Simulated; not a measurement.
**BH₄ (doublet): the correlation ladder at distance B1–H4 along a hydrogen transfer = 1.558 Å, cc-pVTZ**

How much of the correlation energy of BH₄ (doublet) does each wave-function method recover here?

Method: cc-pVTZ, core rule «outside noble gas», up to 1 orbitals frozen; program: unnamed code, Gaussian basis.

Plan: UHF; CCSD(T) on ROHF; CCSD(T) on UHF; BCCD(T) on ROHF; CCSDT(Q) on ROHF; CCSDT(Q) on UHF; CASSCF and MRCISD+Q, 3 electrons in 3 orbitals; CASSCF and NEVPT2, 3 electrons in 3 orbitals; CASSCF and MRCISD+Q, 7 electrons in 8 orbitals; CASSCF and MRCISD+Q(relaxed), 7 electrons in 8 orbitals; CASSCF and NEVPT2, 7 electrons in 8 orbitals.

3 further runs of the same task are left out: 3 for a known fault of the program.

### 1 What is computed

The geometry derives from fragments relaxed apart (PBE0/def2-TZVP) and kept rigid, so it is no stationary point. A hydrogen atom is moved between rigid fragments.

5 atoms, charge 0, spin multiplicity 2.

Atoms are counted from 1 here; the program's logs count them from 0.

Bond lengths: B1–H2 1.193 Å, B1–H3 1.193 Å. Angles: H2–B1–H3 120.0°.

In the tables R marks a restricted open-shell determinant and U an unrestricted one; 'pair' is the active space of 3 electrons in 3 orbitals; 'valence' is the active space of 7 electrons in 8 orbitals; energies count from the table's Hartree-Fock row.

### 2 UHF

in.yaml reads:

```yaml
crystal:
  periodic: [false, false, false]
  atoms:
    - {symbol: B, position_ang: [-0.191061, 0.000000, 0.000000]}
    - {symbol: H, position_ang: [-0.787794, 1.033571, 0.000000]}
    - {symbol: H, position_ang: [-0.787794, -1.033571, 0.000000]}
    - {symbol: H, position_ang: [1.366939, 0.000000, 0.000000]}
    - {symbol: H, position_ang: [2.257939, 0.000000, 0.000000]}
basis:
  gaussian: {orbitals: cc-pVTZ}
magnetization: {spin_polarized: true, initial_magnetization: 1}
hamiltonian: {xc: hf}
output: {orbitals: {seedname: orbitals}}
```

Launch:

```sh
$ dft run in.yaml --threads 1 --pin off --events-out ev --progress --plain --max-ram 4096MiB --backend cpu
```

Standard output:

```text
Functional definition: HF
  name "HF"
  cite "Fock, Z. Phys. 61, 126 (1930) doi:10.1007/BF01340294"
  parent pbe
  exchange = exact_x
  correlation = 0
493 factors; their error is unknown
mean field evaluation 1: about -730.1151 eV, gradient 8.2e0 eV
mean field evaluation 2: about -730.8381 eV, gradient 3.1e0 eV
mean field evaluation 4: about -730.9851 eV, gradient 4.0e-1 eV
mean field evaluation 8: about -730.9939 eV, gradient 1.6e-1 eV
mean field evaluation 16: about -730.4095 eV, gradient 1.9e0 eV
mean field evaluation 32: about -730.1171 eV, gradient 4.8e0 eV
mean field -730.99401579 eV, -26.8635345949 hartree, gradient 2.5e-5 eV, S^2 0.780254; 0 other end points of the search recorded, 0 dependent functions left out
reference -730.99401579 eV, -26.8635345949 hartree; 5, 4 occupied and 81, 82 virtual orbitals, 493 factors
Total energy: -730.99401579 eV, -26.8635345949 hartree
```

Run time: 0.55 s. Hardware: 1 thread of AMD EPYC 7R13, shared host.

From the report: ⟨S²⟩ of the determinant 0.780 (pure doublet: 0.75).

### 3 CCSD(T) on ROHF

in.yaml, as its differences from that of step 2:

```diff
@@ -10,4 +10,4 @@
   gaussian: {orbitals: cc-pVTZ}
-magnetization: {spin_polarized: true, initial_magnetization: 1}
-hamiltonian: {xc: hf}
-output: {orbitals: {seedname: orbitals}}
+magnetization: {spin_polarized: false, initial_magnetization: 1}
+correlation: {method: ccsd_t, electrons: outside_noble_gas}
+output: {forces: true}
```

The command is unchanged.

Standard output, shortened:

```text
Functional definition: HF
  name "HF"
  cite "Fock, Z. Phys. 61, 126 (1930) doi:10.1007/BF01340294"
  parent pbe
[...]
472 factors; integrals over basis functions are off by at most 1.3e-3 eV
[...]
mean field -730.76757637 eV, -26.8552130996 hartree, gradient 9.0e-6 eV, S^2 0.750000; 4 other end points of the search recorded, 0 dependent functions left out
determinant -730.76757637 eV, -26.8552130996 hartree, with singles and doubles -735.20625347 eV, -27.0183314742 hartree
determinant -729.59718878 eV, -26.8122021490 hartree, with singles and doubles -734.16720836 eV, -26.9801472707 hartree
1 core orbitals not correlated: weight in the atoms' cores, before any rotation towards them, 1.000 or more for the frozen orbitals, at most 0.000 for the correlated occupied ones
reference -730.76757637 eV, -26.8552130996 hartree; 4, 3 occupied and 81, 82 virtual orbitals, 472 factors
second order -3.46933515 eV of doubles, -0.10876274 eV of singles
cycle   1  -4.29000576 eV  change   -3.5e-1 eV  update   1.7e-2
[...]
cycle  10  -4.30029514 eV  change   -1.5e-7 eV  update   5.8e-7
perturbative correction -0.08916252 eV, -0.0032766623 hartree
[...]
Total energy: -735.15703403 eV, -27.0165226933 hartree
Atom 0 at    -0.191061     0.000000     0.000000 Å, force    -0.601871     0.000000    -0.000000 eV/Å
Atom 1 at    -0.787794     1.033571     0.000000 Å, force     0.228736     0.091795     0.000000 eV/Å
Atom 2 at    -0.787794    -1.033571     0.000000 Å, force     0.228736    -0.091795    -0.000000 eV/Å
Atom 3 at     1.366939     0.000000     0.000000 Å, force     0.290130    -0.000000     0.000000 eV/Å
Atom 4 at     2.257939     0.000000     0.000000 Å, force    -0.145731     0.000000     0.000000 eV/Å
Dipole moment:    -0.158199    -0.000000     0.000000 e Å
```

It took 17 s on 1 thread of AMD EPYC 7R13, shared host; peak memory 0.64 GiB.

From the report: correlation -4.3895 eV; T1 0.024; largest double amplitude 0.05.

### 4 CCSD(T) on UHF

in.yaml, as its differences from that of step 3:

```diff
@@ -10,3 +10,3 @@
   gaussian: {orbitals: cc-pVTZ}
-magnetization: {spin_polarized: false, initial_magnetization: 1}
+magnetization: {spin_polarized: true, initial_magnetization: 1}
 correlation: {method: ccsd_t, electrons: outside_noble_gas}
```

Launched as before.

Standard output, shortened:

```text
Functional definition: HF
  name "HF"
  cite "Fock, Z. Phys. 61, 126 (1930) doi:10.1007/BF01340294"
  parent pbe
[...]
472 factors; integrals over basis functions are off by at most 1.3e-3 eV
[...]
mean field -730.99401602 eV, -26.8635346032 hartree, gradient 1.2e-6 eV, S^2 0.780254; 3 other end points of the search recorded, 0 dependent functions left out
determinant -730.99401602 eV, -26.8635346032 hartree, with singles and doubles -735.19406823 eV, -27.0178836752 hartree
determinant -729.72057361 eV, -26.8167364579 hartree, with singles and doubles -734.15951196 eV, -26.9798644334 hartree
1 core orbitals not correlated: weight in the atoms' cores, before any rotation towards them, 1.000 or more for the frozen orbitals, at most 0.000 for the correlated occupied ones
reference -730.99401602 eV, -26.8635346032 hartree; 4, 3 occupied and 81, 82 virtual orbitals, 472 factors
second order -3.32868521 eV of doubles, -0.00000000 eV of singles
cycle   1  -4.06747379 eV  change   -3.4e-1 eV  update   1.8e-2
[...]
cycle  10  -4.07731484 eV  change   -6.0e-8 eV  update   5.6e-7
perturbative correction -0.08482808 eV, -0.0031173744 hartree
[...]
Total energy: -735.15615894 eV, -27.0164905345 hartree
Atom 0 at    -0.191061     0.000000     0.000000 Å, force    -0.604591    -0.000000     0.000000 eV/Å
Atom 1 at    -0.787794     1.033571     0.000000 Å, force     0.229295     0.091283    -0.000000 eV/Å
Atom 2 at    -0.787794    -1.033571     0.000000 Å, force     0.229295    -0.091283     0.000000 eV/Å
Atom 3 at     1.366939     0.000000     0.000000 Å, force     0.295218    -0.000000    -0.000000 eV/Å
Atom 4 at     2.257939     0.000000     0.000000 Å, force    -0.149217     0.000000    -0.000000 eV/Å
Dipole moment:    -0.158441     0.000000     0.000000 e Å
```

Run time: 18 s. Hardware: 1 thread of AMD EPYC 7R13, shared host; peak memory 0.64 GiB.

From the report: ⟨S²⟩ of the determinant 0.780 (pure doublet: 0.75); correlation -4.1621 eV; T1 0.015; largest double amplitude 0.05.

### 5 BCCD(T) on ROHF

in.yaml, as its differences from that of step 4:

```diff
@@ -10,4 +10,3 @@
   gaussian: {orbitals: cc-pVTZ}
-magnetization: {spin_polarized: true, initial_magnetization: 1}
-correlation: {method: ccsd_t, electrons: outside_noble_gas}
-output: {forces: true}
+magnetization: {spin_polarized: false, initial_magnetization: 1}
+correlation: {method: bccd_t, electrons: outside_noble_gas}
```

Launch:

```sh
$ dft run in.yaml --threads 2 --pin off --events-out ev --progress --plain --max-ram 24576MiB --backend cuda --devices 0, --max-vram 18GiB
```

Standard output, shortened:

```text
Functional definition: HF
  name "HF"
  cite "Fock, Z. Phys. 61, 126 (1930) doi:10.1007/BF01340294"
  parent pbe
[...]
472 factors; integrals over basis functions are off by at most 1.3e-3 eV
[...]
mean field -730.76757637 eV, -26.8552130996 hartree, gradient 9.1e-6 eV, S^2 0.750000; 4 other end points of the search recorded, 0 dependent functions left out
determinant -730.76757637 eV, -26.8552130996 hartree, with singles and doubles -735.20625292 eV, -27.0183314542 hartree
determinant -729.59718878 eV, -26.8122021490 hartree, with singles and doubles -734.16720722 eV, -26.9801472290 hartree
1 core orbitals not correlated: weight in the atoms' cores, before any rotation towards them, 1.000 or more for the frozen orbitals, at most 0.000 for the correlated occupied ones
reference -730.76757637 eV, -26.8552130996 hartree; 4, 3 occupied and 81, 82 virtual orbitals, 472 factors
second order -3.46933515 eV of doubles, -0.10876274 eV of singles
cycle   1  -4.29565957 eV  change   -3.5e-1 eV  update   1.8e-2
[...]
cycle   9  -4.30015647 eV  change    2.2e-6 eV  update   4.4e-6
perturbative correction -0.08875871 eV, -0.0032618224 hartree
Total energy: -735.15649155 eV, -27.0165027574 hartree
```

Wall time 5.5 s (1 × H100 (card shared with other runs) with 2 threads of AMD EPYC 7R13, shared host); peak host memory 0.8 GiB.

From the report: correlation -4.3889 eV; largest double amplitude 0.05.

### 6 CCSDT(Q) on ROHF

in.yaml, as its differences from that of step 5:

```diff
@@ -11,2 +11,2 @@
 magnetization: {spin_polarized: false, initial_magnetization: 1}
-correlation: {method: bccd_t, electrons: outside_noble_gas}
+correlation: {method: ccsdt_q, electrons: outside_noble_gas}
```

The command is unchanged.

Standard output, shortened:

```text
Functional definition: HF
  name "HF"
  cite "Fock, Z. Phys. 61, 126 (1930) doi:10.1007/BF01340294"
  parent pbe
[...]
1026 factors; integrals over basis functions are off by at most 1.9e-7 eV
[...]
mean field -730.76758026 eV, -26.8552132423 hartree, gradient 7.5e-6 eV, S^2 0.750000; 4 other end points of the search recorded, 0 dependent functions left out
determinant -730.76758026 eV, -26.8552132423 hartree, with singles and doubles -735.20627106 eV, -27.0183321207 hartree
determinant -729.59719775 eV, -26.8122024787 hartree, with singles and doubles -734.16722658 eV, -26.9801479405 hartree
1 core orbitals not correlated: weight in the atoms' cores, before any rotation towards them, 1.000 or more for the frozen orbitals, at most 0.000 for the correlated occupied ones
reference -730.76758026 eV, -26.8552132423 hartree; 4, 3 occupied and 81, 82 virtual orbitals, 1026 factors
second order -3.46935304 eV of doubles, -0.10876264 eV of singles
cycle   1  -4.08801890 eV  change   -5.1e-1 eV  update   5.7e-2
[...]
cycle  14  -4.40567796 eV  change    2.8e-7 eV  update   2.6e-7
perturbative correction -0.00185417 eV, -0.0000681394 hartree
Total energy: -735.17511239 eV, -27.0171870606 hartree
```

Run time: 9.5 s. Hardware: 1 × H100 (card shared with other runs) with 2 threads of AMD EPYC 7R13, shared host; peak host memory 0.83 GiB.

From the report: correlation -4.4075 eV; T1 0.024; largest double amplitude 0.05.

### 7 CCSDT(Q) on UHF

in.yaml, as its differences from that of step 6:

```diff
@@ -10,3 +10,3 @@
   gaussian: {orbitals: cc-pVTZ}
-magnetization: {spin_polarized: false, initial_magnetization: 1}
+magnetization: {spin_polarized: true, initial_magnetization: 1}
 correlation: {method: ccsdt_q, electrons: outside_noble_gas}
```

The command is unchanged.

Standard output, shortened:

```text
Functional definition: HF
  name "HF"
  cite "Fock, Z. Phys. 61, 126 (1930) doi:10.1007/BF01340294"
  parent pbe
[...]
1026 factors; integrals over basis functions are off by at most 1.9e-7 eV
[...]
mean field -730.99401978 eV, -26.8635347413 hartree, gradient 1.2e-6 eV, S^2 0.780254; 3 other end points of the search recorded, 0 dependent functions left out
determinant -730.99401978 eV, -26.8635347413 hartree, with singles and doubles -735.19408443 eV, -27.0178842704 hartree
determinant -729.72058210 eV, -26.8167367697 hartree, with singles and doubles -734.15953040 eV, -26.9798651111 hartree
1 core orbitals not correlated: weight in the atoms' cores, before any rotation towards them, 1.000 or more for the frozen orbitals, at most 0.000 for the correlated occupied ones
reference -730.99401978 eV, -26.8635347413 hartree; 4, 3 occupied and 81, 82 virtual orbitals, 1026 factors
second order -3.32870199 eV of doubles, -0.00000000 eV of singles
cycle   1  -3.83982078 eV  change   -5.1e-1 eV  update   5.8e-2
[...]
cycle  15  -4.17948737 eV  change    4.8e-7 eV  update   1.4e-7
perturbative correction -0.00187556 eV, -0.0000689255 hartree
Total energy: -735.17538271 eV, -27.0171969948 hartree
```

It took 8 s on 1 × H100 (card shared with other runs) with 2 threads of AMD EPYC 7R13, shared host; peak host memory 0.83 GiB.

From the report: ⟨S²⟩ of the determinant 0.780 (pure doublet: 0.75); correlation -4.1814 eV; T1 0.015; largest double amplitude 0.05.

[end of part 1 of 2]
